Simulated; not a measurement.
CdS (wurtzite, space group No. 186), DFT-PBEsol with PAW potentials, all energies at zero smearing, with the estimated change up to a 700 eV cutoff added, with one set of potentials and settings (totals compare only within such a set). Cell of 4 atoms (2 Cd, 2 S): -18140.588 eV.

```tsv
element	reference phase	E (eV/atom)
Cd	P6_3/mmc, 2 atoms in the cell	-8184.1338
S	Fddd, 32 atoms in the cell	-884.8925
```

Formation energy per atom, worked out: (-18140.588 − 2×(-8184.1338) − 2×(-884.8925))/4 = -0.634 eV/atom (-61 kJ per mol of atoms), at 0 K, without zero-point energy or fitted corrections.

Measured, for comparison: ΔH_f (eV/atom) -0.78 [room temperature; 298 K; as given in Yubo Zhang, Daniil A. Kitchaev, Julia Yang et al., npj Computational Materials (2018), doi:10.1038/s41524-018-0065-z] against -0.63. The calculation is for a static lattice.

Space group P6_3mc (wurtzite). Symmetry was held in the PBEsol relaxation. The references are the lowest solids computed at this level, not always the standard phases.

Potentials: the earlier of the program's two PAW sets. The files were generated under PBE; for other functionals the program regenerates the frozen cores, and for LDA and PBEsol the local potential too.
